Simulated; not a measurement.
LaSi$_{2}$ in space group I4_1/amd (No. 141; La on 4b, Si on 8e), LDA in a plane-wave PAW code, all energies at zero smearing, with the estimated change up to a 700 eV cutoff added, with one set of potentials and settings (totals compare only within such a set). Cell of 6 atoms (2 La, 4 Si): -14591.198 eV.

```csv
element,reference phase,E (eV/atom)
La,"P6_3/mmc, 4 atoms in the cell",-6076.1507
Si,"Fd-3m, 2 atoms in the cell",-608.6481
```

Formation energy per atom, worked out: (-14591.198 − 2×(-6076.1507) − 4×(-608.6481))/6 = -0.717 eV/atom (-69 kJ per mol of atoms), at 0 K, without zero-point energy or fitted corrections.

Measured, for comparison: ΔH_f (eV/atom) -0.59 [room temperature; 298 K; as given in Amanda Wang, Ryan Kingsbury, Matthew McDermott et al., Scientific Reports (2021), doi:10.1038/s41598-021-94550-5] against -0.72. The calculation is for a static lattice.

The first step of the workflow began from a Materials Project structure, measured or hypothetical; the Crystallography Open Database files this formula in space group No. 141, but the cells were not matched. Whether it is the stable phase at ambient conditions was not checked. The LDA relaxation kept the symmetry of its start; whether a distortion lowers the energy is not shown. The references are the lowest solids computed at this level, not always the standard phases. Spin–orbit coupling is left out wherever it is not named.

Potentials: the later of the program's two PAW sets.
